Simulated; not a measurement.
Task: CdIn2Te4 in space group I-4 (No. 82; Cd on 2a, In on 2b, In on 2d, Te on 8g) is relaxed with r²SCAN in a plane-wave PAW code. What lattice parameters of the conventional cell result?

Result: a = 6.361 Å, c = 12.581 Å.

Task: Give the free coordinates with the occupied sites.

Result: In one choice of origin and axes:

| atom | site | symmetry | x | y | z |
|---|---|---|---|---|---|
| Cd | 2a | -4.. | 0.0000 | 0.0000 | 0.0000 |
| In | 2b | -4.. | 0.0000 | 0.0000 | 0.5000 |
| In | 2d | -4.. | 0.5000 | 0.0000 | 0.2500 |
| Te | 8g | 1 | 0.2273 | 0.2678 | 0.3639 |

Task: Is it a metal or does it have a gap at this level?

Result: A gap of 1.35 eV, direct.

Measured, for comparison: gap (eV) 1.26 [temperature not stated; as given in Sangtae Kim, Miso Lee, Changho Hong et al., Scientific Data (2020), doi:10.1038/s41597-020-00723-8] against 1.35. The calculation is for a static lattice.

The workflow started from a Materials Project entry (that database holds measured and hypothetical structures alike); the Crystallography Open Database files this formula in space group No. 82, but the cells were not matched. Whether it is the stable phase at ambient conditions was not checked. Symmetry was held in the r²SCAN relaxation; its stability against distortions is not shown here. Spin–orbit coupling is left out wherever it is not named.

Potentials: the later of the program's two PAW sets.
